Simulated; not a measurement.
**Al₂HF (singlet): one geometry, many settings at a displaced geometry (v2)**

Aim: run Al₂HF (singlet) at one geometry under a spread of methods and options, and see what each costs and gives.

Program: an electronic-structure code, Gaussian basis. Level of theory: the settings change from run to run. These are calculated values, not measurements.

19 further runs of the same task are left out: 8 that didn't finish, 11 set aside as unsound or not needed.

## 1. The geometry

The geometry is a PBE0/def2-TZVP stationary point (not a proven minimum) with its atoms shifted at random (size 0.100 Å).

4 atoms, charge 0, spin multiplicity 1.

Atoms are counted from 1 here; the program's logs count them from 0.

Bond lengths: Al1–Al2 2.663 Å, Al1–H4 1.734 Å, Al2–F3 1.657 Å, Al2–H4 1.929 Å. Angles: Al2–Al1–H4 46.3°, Al1–Al2–F3 148.9°, Al1–Al2–H4 40.5°, F3–Al2–H4 108.5°, Al1–H4–Al2 93.1°.

## 2. MP2 on RHF/STO-3G

in.yaml

```yaml
crystal:
  periodic: [false, false, false]
  atoms:
    - {symbol: Al, position_ang: [0.082878, 0.090235, 2.046231]}
    - {symbol: Al, position_ang: [-0.081996, -0.327935, -0.578872]}
    - {symbol: F, position_ang: [-0.005376, 0.277215, -2.119213]}
    - {symbol: H, position_ang: [0.077733, 1.137812, 0.664780]}
basis:
  gaussian: {orbitals: STO-3G}
magnetization: {spin_polarized: false}
correlation: {method: mp2, electrons: outside_noble_gas}
```

Started as:

```sh
> dft run in.yaml --threads 1 --pin off --events-out ev --progress --plain --max-ram 2393MiB
```

What it wrote:

```text
Functional definition: HF
  name "HF"
  cite "Fock, Z. Phys. 61, 126 (1930) doi:10.1007/BF01340294"
  parent pbe
  exchange = exact_x
  correlation = 0
270 factors; integrals over basis functions are off by at most 1.0e-4 eV
mean field evaluation 1: about -15685.9426 eV, gradient 2.0e1 eV
mean field evaluation 2: about -15685.9807 eV, gradient 2.0e1 eV
mean field evaluation 4: about -15688.4611 eV, gradient 1.3e0 eV
mean field evaluation 8: about -15688.4752 eV, gradient 2.6e-2 eV
mean field -15688.47518148 eV, -576.5408288889 hartree, gradient 2.3e-6 eV, S^2 0.000000; 0 other end points of the search recorded, 0 dependent functions left out
11 core orbitals not correlated: weight in the atoms' cores, before any rotation towards them, 1.000 or more for the frozen orbitals, at most 0.000 for the correlated occupied ones
reference -15688.47518148 eV, -576.5408288889 hartree; 7, 7 occupied and 6, 6 virtual orbitals, 270 factors
second order -1.95828954 eV of doubles, -0.00000000 eV of singles
Total energy: -15690.43347102 eV, -576.6127947023 hartree
```

Run time: 0.4 s. Hardware: 1 thread of AMD EPYC, shared host.

## 3. CASSCF(6,4)/6-31G

Edit in.yaml of step 2 so:

```diff
@@ -8,4 +8,4 @@
 basis:
-  gaussian: {orbitals: STO-3G}
-magnetization: {spin_polarized: false}
-correlation: {method: mp2, electrons: outside_noble_gas}
+  gaussian: {orbitals: 6-31G}
+correlation: {active_space: {window: {electrons: 6, orbitals: 4}, states: [{multiplicity: 1, weights: [1, 1, 1]}], root: 0}}
+output: {forces: true}
```

Launched as before.

What it wrote:

```text
Functional definition: HF
  name "HF"
  cite "Fock, Z. Phys. 61, 126 (1930) doi:10.1007/BF01340294"
  parent pbe
  exchange = exact_x
  correlation = 0
728 factors; integrals over basis functions are off by at most 1.4e-7 eV
mean field evaluation 1: about -15883.7160 eV, gradient 3.0e1 eV
mean field evaluation 2: about -15883.7224 eV, gradient 3.0e1 eV
mean field evaluation 4: about -15885.7473 eV, gradient 1.5e0 eV
mean field evaluation 8: about -15885.7744 eV, gradient 4.1e-4 eV
mean field -15885.77441495 eV, -583.7914419847 hartree, gradient 1.5e-6 eV, S^2 0.000000; 0 other end points of the search recorded, 0 dependent functions left out
reference -15885.77441495 eV, -583.7914419847 hartree; 18, 18 occupied and 19, 19 virtual orbitals, 728 factors
state -15885.90040300 eV, -583.7960719603 hartree
state -15882.86782250 eV, -583.6846266824 hartree
state -15882.25816061 eV, -583.6622220213 hartree
the calculation of the forces begins
Total energy: -15885.90040300 eV, -583.7960719603 hartree
Atom 0 at     0.082878     0.090235     2.046231 Å, force     0.038817    -0.212746     1.186256 eV/Å
Atom 1 at    -0.081996    -0.327935    -0.578872 Å, force    -0.146387    -1.060078     0.424400 eV/Å
Atom 2 at    -0.005376     0.277215    -2.119213 Å, force     0.067613     0.631890    -1.313101 eV/Å
Atom 3 at     0.077733     1.137812     0.664780 Å, force     0.039957     0.640934    -0.297555 eV/Å
Dipole moment:    -0.023109    -0.039350     0.369498 e Å
```

It took 6.5 s on 1 thread of AMD EPYC, shared host.

From the report: 16 determinants; active occupations (of the averaged states) 2.00, 1.67, 1.66, 0.68.

## 4. CASSCF(2,3)/STO-3G

Edit in.yaml of step 3 so:

```diff
@@ -8,4 +8,4 @@
 basis:
-  gaussian: {orbitals: 6-31G}
-correlation: {active_space: {window: {electrons: 6, orbitals: 4}, states: [{multiplicity: 1, weights: [1, 1, 1]}], root: 0}}
-output: {forces: true}
+  gaussian: {orbitals: STO-3G}
+hamiltonian: {pseudopotentials: {relativity: none}}
+correlation: {active_space: {window: {electrons: 2, orbitals: 3}}}
```

The command is unchanged.

What it wrote:

```text
Functional definition: HF
  name "HF"
  cite "Fock, Z. Phys. 61, 126 (1930) doi:10.1007/BF01340294"
  parent pbe
  exchange = exact_x
  correlation = 0
270 factors; integrals over basis functions are off by at most 1.0e-4 eV
mean field evaluation 1: about -15685.9426 eV, gradient 2.0e1 eV
mean field evaluation 2: about -15685.9807 eV, gradient 2.0e1 eV
mean field evaluation 4: about -15688.4611 eV, gradient 1.3e0 eV
mean field evaluation 8: about -15688.4752 eV, gradient 2.6e-2 eV
mean field -15688.47518148 eV, -576.5408288889 hartree, gradient 2.3e-6 eV, S^2 0.000000; 0 other end points of the search recorded, 0 dependent functions left out
reference -15688.47518148 eV, -576.5408288889 hartree; 18, 18 occupied and 6, 6 virtual orbitals, 270 factors
state -15688.96382771 eV, -576.5587863066 hartree
Total energy: -15688.96382771 eV, -576.5587863066 hartree
```

Wall time 0.95 s (1 thread of AMD EPYC, shared host).

From the report: 9 determinants; active occupations 1.94, 0.03, 0.03.

## 5. HF/cc-pVDZ

Edit in.yaml of step 4 so:

```diff
@@ -8,4 +8,5 @@
 basis:
-  gaussian: {orbitals: STO-3G}
-hamiltonian: {pseudopotentials: {relativity: none}}
-correlation: {active_space: {window: {electrons: 2, orbitals: 3}}}
+  gaussian: {orbitals: cc-pVDZ}
+magnetization: {spin_polarized: false}
+hamiltonian: {xc: hf}
+output: {orbitals: {seedname: orbitals}}
```

Same command.

What it wrote:

```text
Functional definition: HF
  name "HF"
  cite "Fock, Z. Phys. 61, 126 (1930) doi:10.1007/BF01340294"
  parent pbe
  exchange = exact_x
  correlation = 0
533 factors; integrals over basis functions are off by at most 1.1e-3 eV
mean field evaluation 1: about -15885.7942 eV, gradient 3.0e1 eV
mean field evaluation 2: about -15885.8290 eV, gradient 3.0e1 eV
mean field evaluation 4: about -15887.9700 eV, gradient 1.8e0 eV
mean field evaluation 8: about -15888.0153 eV, gradient 2.1e-1 eV
mean field evaluation 16: about -15875.6269 eV, gradient 3.3e1 eV
mean field -15888.01615790 eV, -583.8738245186 hartree, gradient 1.0e-5 eV, S^2 0.000000; 0 other end points of the search recorded, 0 dependent functions left out
reference -15888.01615790 eV, -583.8738245186 hartree; 18, 18 occupied and 37, 37 virtual orbitals, 533 factors
Total energy: -15888.01615790 eV, -583.8738245186 hartree
```

Run time: 1.1 s. Hardware: 1 thread of AMD EPYC, shared host.

## 6. BCCD(T) on RHF/cc-pVDZ

Edit in.yaml of step 5 so:

```diff
@@ -10,3 +10,4 @@
 magnetization: {spin_polarized: false}
-hamiltonian: {xc: hf}
-output: {orbitals: {seedname: orbitals}}
+correlation: {method: bccd_t, electrons: outside_noble_gas}
+accuracy: high
+output: {forces: true}
```

The command is unchanged.

What it wrote:

```text
Functional definition: HF
  name "HF"
  cite "Fock, Z. Phys. 61, 126 (1930) doi:10.1007/BF01340294"
  parent pbe
  exchange = exact_x
  correlation = 0
1147 factors; integrals over basis functions are off by at most 3.5e-9 eV
mean field evaluation 1: about -15885.7900 eV, gradient 3.0e1 eV
mean field evaluation 2: about -15885.8264 eV, gradient 3.0e1 eV
mean field evaluation 4: about -15887.9709 eV, gradient 1.8e0 eV
mean field evaluation 8: about -15888.0155 eV, gradient 2.1e-1 eV
mean field evaluation 16: about -15888.0163 eV, gradient 2.8e-8 eV
mean field evaluation 32: about -15874.5841 eV, gradient 2.1e1 eV
mean field -15888.01632903 eV, -583.8738308077 hartree, gradient 2.8e-8 eV, S^2 0.000000; 1 other end points of the search recorded, 0 dependent functions left out; unrestricted orbitals would lower it
11 core orbitals not correlated: weight in the atoms' cores, before any rotation towards them, 1.000 or more for the frozen orbitals, at most 0.000 for the correlated occupied ones
reference -15888.01632903 eV, -583.8738308077 hartree; 7, 7 occupied and 37, 37 virtual orbitals, 1147 factors
second order -8.15434570 eV of doubles, -0.00000000 eV of singles
cycle   1  -8.55234997 eV  change   -4.0e-1 eV  update   1.0e-1
cycle   2  -8.86259286 eV  change   -3.1e-1 eV  update   4.2e-2
cycle   3  -8.96353239 eV  change   -1.0e-1 eV  update   2.6e-2
cycle   4  -8.95162002 eV  change    1.2e-2 eV  update   6.3e-3
cycle   5  -8.95191965 eV  change   -3.0e-4 eV  update   2.6e-3
cycle   6  -8.95283512 eV  change   -9.2e-4 eV  update   1.0e-3
cycle   7  -8.95247015 eV  change    3.6e-4 eV  update   4.8e-4
cycle   8  -8.95223720 eV  change    2.3e-4 eV  update   1.9e-4
cycle   9  -8.95231601 eV  change   -7.9e-5 eV  update   8.8e-5
cycle  10  -8.95235055 eV  change   -3.5e-5 eV  update   3.9e-5
cycle  11  -8.95233378 eV  change    1.7e-5 eV  update   1.8e-5
cycle  12  -8.95233358 eV  change    1.9e-7 eV  update   8.9e-6
cycle  13  -8.95232957 eV  change    4.0e-6 eV  update   4.2e-6
cycle  14  -8.95232980 eV  change   -2.3e-7 eV  update   2.4e-6
cycle  15  -8.95233135 eV  change   -1.5e-6 eV  update   1.4e-6
cycle  16  -8.95233174 eV  change   -4.0e-7 eV  update   4.9e-7
cycle  17  -8.95233186 eV  change   -1.1e-7 eV  update   2.2e-7
cycle  18  -8.95233178 eV  change    7.8e-8 eV  update   1.1e-7
cycle  19  -8.95233171 eV  change    7.0e-8 eV  update   6.3e-8
cycle  20  -8.95233169 eV  change    2.4e-8 eV  update   4.7e-8
cycle  21  -8.95233168 eV  change    2.3e-9 eV  update   3.4e-8
cycle  22  -8.95233169 eV  change   -7.9e-9 eV  update   1.5e-7
cycle  23  -8.95233175 eV  change   -5.8e-8 eV  update   6.7e-8
cycle  24  -8.95233177 eV  change   -1.9e-8 eV  update   3.2e-8
cycle  25  -8.95233179 eV  change   -2.0e-8 eV  update   1.5e-8
cycle  26  -8.95233180 eV  change   -7.8e-9 eV  update   6.5e-9
cycle  27  -8.95233180 eV  change   7.1e-10 eV  update   3.0e-9
cycle  28  -8.95233180 eV  change   2.5e-10 eV  update   1.4e-9
perturbative correction -0.24078942 eV, -0.0088488482 hartree
the calculation of the forces begins
Total energy: -15897.20945026 eV, -584.2116717813 hartree
Atom 0 at     0.082878     0.090235     2.046231 Å, force     0.009839    -0.208904     0.518231 eV/Å
Atom 1 at    -0.081996    -0.327935    -0.578872 Å, force    -0.114167    -0.915663     1.097524 eV/Å
Atom 2 at    -0.005376     0.277215    -2.119213 Å, force     0.076373     0.648266    -1.390882 eV/Å
Atom 3 at     0.077733     1.137812     0.664780 Å, force     0.027955     0.476301    -0.224873 eV/Å
Dipole moment:    -0.010987     0.009146     0.285737 e Å
```

Wall time 20 s (1 thread of AMD EPYC, shared host); peak memory 0.26 GiB.

From the report: correlation -9.1931 eV; largest double amplitude 0.10.

## 7. CCSD(T) on UHF/def2-mTZVP

Edit in.yaml of step 6 so:

```diff
@@ -8,6 +8,4 @@
 basis:
-  gaussian: {orbitals: cc-pVDZ}
-magnetization: {spin_polarized: false}
-correlation: {method: bccd_t, electrons: outside_noble_gas}
-accuracy: high
-output: {forces: true}
+  gaussian: {orbitals: def2-mTZVP}
+magnetization: {spin_polarized: true, initial_magnetization: 0}
+correlation: {method: ccsd_t, electrons: valence, diis_vectors: 12}
```

Same command.

What it wrote:

```text
Functional definition: HF
  name "HF"
  cite "Fock, Z. Phys. 61, 126 (1930) doi:10.1007/BF01340294"
  parent pbe
  exchange = exact_x
  correlation = 0
567 factors; integrals over basis functions are off by at most 8.2e-4 eV
mean field evaluation 1: about -15886.8716 eV, gradient 2.3e1 eV
mean field evaluation 2: about -15886.8739 eV, gradient 2.3e1 eV
mean field evaluation 4: about -15889.1533 eV, gradient 1.5e0 eV
mean field evaluation 8: about -15889.1981 eV, gradient 9.3e-4 eV
mean field evaluation 16: about -15889.2043 eV, gradient 1.5e-2 eV
mean field evaluation 32: about -15889.1981 eV, gradient 1.4e-2 eV
mean field evaluation 64: about -15889.1669 eV, gradient 4.6e-1 eV
mean field evaluation 96: about -15887.4172 eV, gradient 3.7e-3 eV
mean field evaluation 128: about -15886.5708 eV, gradient 3.0e0 eV
mean field evaluation 160: about -15886.8196 eV, gradient 3.0e-1 eV
mean field evaluation 192: about -15887.3635 eV, gradient 9.6e-1 eV
mean field evaluation 224: about -15887.2477 eV, gradient 8.0e-1 eV
mean field evaluation 256: about -15885.6294 eV, gradient 3.3e-1 eV
mean field -15889.20433083 eV, -583.9174890684 hartree, gradient 1.9e-6 eV, S^2 0.129066; 10 other end points of the search recorded, 0 dependent functions left out
determinant -15889.20433083 eV, -583.9174890684 hartree, with singles and doubles -15897.76757004 eV, -584.2321823052 hartree
determinant -15887.41722945 eV, -583.8518143040 hartree, with singles and doubles -15895.58248534 eV, -584.1518819234 hartree
determinant -15886.80298236 eV, -583.8292411398 hartree, with singles and doubles -15895.36314178 eV, -584.1438211961 hartree
determinant -15889.19809622 eV, -583.9172599509 hartree, with singles and doubles -15897.78773436 eV, -584.2329233303 hartree
determinant -15889.20433083 eV, -583.9174890684 hartree, with singles and doubles -15897.77442406 eV, -584.2324341858 hartree
determinant -15889.19809622 eV, -583.9172599509 hartree, with singles and doubles -15897.77709319 eV, -584.2325322743 hartree
mean field evaluation 288: about -15889.1953 eV, gradient 5.3e-2 eV
11 core orbitals not correlated: weight in the atoms' cores, before any rotation towards them, 1.000 or more for the frozen orbitals, at most 0.000 for the correlated occupied ones
reference -15889.19809622 eV, -583.9172599509 hartree; 7, 7 occupied and 48, 48 virtual orbitals, 567 factors
second order -7.93925607 eV of doubles, -0.00000000 eV of singles
cycle   1  -8.57899605 eV  change    9.2e-7 eV  update   3.4e-6
perturbative correction -0.24243871 eV, -0.0089094582 hartree
Total energy: -15898.01953098 eV, -584.2414416988 hartree
```

Wall time 43 s (1 thread of AMD EPYC, shared host).

From the report: ⟨S²⟩ of the determinant 0.000 (pure singlet: 0.00); correlation -8.8214 eV; T1 0.019; largest double amplitude 0.10.

## 8. All runs side by side

```
                                        level         correlated  functions  energy (eV)    time
                            MP2 on RHF/STO-3G  outside noble gas         24  -15690.4335   0.4 s
CASSCF(6,4)/6-31G (lowest root of an average)                            37  -15885.9004   6.5 s
                           CASSCF(2,3)/STO-3G                            24  -15688.9638  0.95 s
                                   HF/cc-pVDZ                            55  -15888.0162   1.1 s
                       BCCD(T) on RHF/cc-pVDZ  outside noble gas         55  -15897.2095    20 s
                    CCSD(T) on UHF/def2-mTZVP            valence         66  -15898.0195    43 s
```

## 9. Summary of results

```
quantity                            value
    runs                                6
quickest         MP2 on RHF/STO-3G, 0.4 s
 slowest  CCSD(T) on UHF/def2-mTZVP, 43 s
```

What this shows: Total energies in different bases, with other cores or another treatment of relativity can't be set against each other. CCSD(T) on UHF/def2-mTZVP took 106 times as long as MP2 on RHF/STO-3G; the jobs differ in more than the method.
